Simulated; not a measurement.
**Band gap of cubic perovskite BaSnO₃: levels of theory against measurement**

Reference value: 2.95 eV (measured, temperature not stated, no zero-point or thermal correction, indirect, from the absorption edge of a single crystal; as tabulated in Kim et al. (2012), arXiv:1207.0764).

What do LDA+SOC, PBE+SOC, PBEsol+SOC, r²SCAN+SOC, HSE06+SOC, PBE0+SOC give, and how far is each from the reference?


| level (code) | value (eV) | difference (eV) |
|---|---|---|
| LDA+SOC | 0.83 (indirect) | -2.12 |
| PBE+SOC | 1.01 (indirect) | -1.94 |
| PBEsol+SOC | 0.91 (indirect) | -2.04 |
| r²SCAN+SOC | 1.71 (indirect) | -1.24 |
| HSE06+SOC | 2.66 (indirect) | -0.29 |
| PBE0+SOC | 3.38 (indirect) | +0.43 |

Once the reference is moved by up to 0.21 eV (a margin picked here for doubts on the reference and the settings, and for temperature and zero-point motion) and values within 0.03 eV count as equal, the nearest can be HSE06+SOC (-0.29 eV) or PBE0+SOC (+0.43 eV). Farthest off among them: LDA+SOC (-2.12 eV). Within 1 eV: HSE06+SOC, PBE0+SOC.

Semilocal Kohn–Sham gaps run low as a rule, and all computed gaps are for a static lattice, while measured ones hold electron–phonon shifts unless said otherwise.  Values are at the measured cell. Cutoffs and k meshes differ between the levels. The program's density-functional and Hartree–Fock values are scalar-relativistic unless marked +SOC, with PAW data made under PBE.

Differences are worked out from the printed values.

The program is a first-principles code.
